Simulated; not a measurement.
Question: Ag (fcc (Cu type), space group No. 225) is relaxed with LDA (plane waves, PAW). What lattice parameters of the conventional cell result?

Answer: a = 4.002 Å.

Measured, for comparison: a (Å) 4.062 [static lattice; 0 K; as given in Daniel Mejia-Rodriguez, S. B. Trickey, Physical review. B. (2018), arXiv:1807.09216] against 4.002. The calculation is for a static lattice.

Space group Fm-3m (fcc (Cu type)). The cell keeps a stress of up to 0.2 GPa. Symmetry was held in the LDA relaxation. The run is not spin-polarised.

Potentials: the later of the program's two PAW sets.
